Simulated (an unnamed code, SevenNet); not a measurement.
**1T (CdI2-type) HfSe2, lattice parameter a**

Reference value: 3.748 Å (measured, temperature not stated, no zero-point or thermal correction; as tabulated in Björkman (2014), arXiv:1406.2436).

```csv
level (code),value (Å),difference (%)
SevenNet-0,3.778,+0.80
LDA (unnamed code),3.666,-2.19
PBE (unnamed code),3.773,+0.67
PBE-D3(BJ) (unnamed code),3.717,-0.83
rVV10 (unnamed code),3.794,+1.23
r²SCAN-D4 (unnamed code),3.760,+0.32
r²SCANh (unnamed code),3.773,+0.67
```

The reference's temperature isn't stated, so close values are not ranked against it. Off by more than 1.25 %, or 1.75 % on the side where a correction would as a rule narrow the miss (bounds picked here): LDA (-2.19 %).

The measured value isn't corrected to a static lattice, so vibrations enter the comparison.  Density-functional levels without +SOC have no spin–orbit coupling. LDA: LDA has no dispersion term either, though it tends to give short spacings of layers, chains or molecules. PBE: for a layered or molecular solid the relaxed cell lies over 5 % above the published volume, where the minimum can be shallow. PBE, r²SCANh: the cell comes from a level without a dispersion term, which matters for the spacing of layers, chains or molecules. Cutoffs and k meshes differ between the levels. The unnamed code's density-functional and Hartree–Fock values are scalar-relativistic unless marked +SOC, with PAW data made under PBE.

Machine-learned potentials (SevenNet-0) are trained on DFT data: a solid inside that data is no test of them.

Differences are worked out from the printed values.

The unnamed code is a quantum-chemistry and plane-wave program.
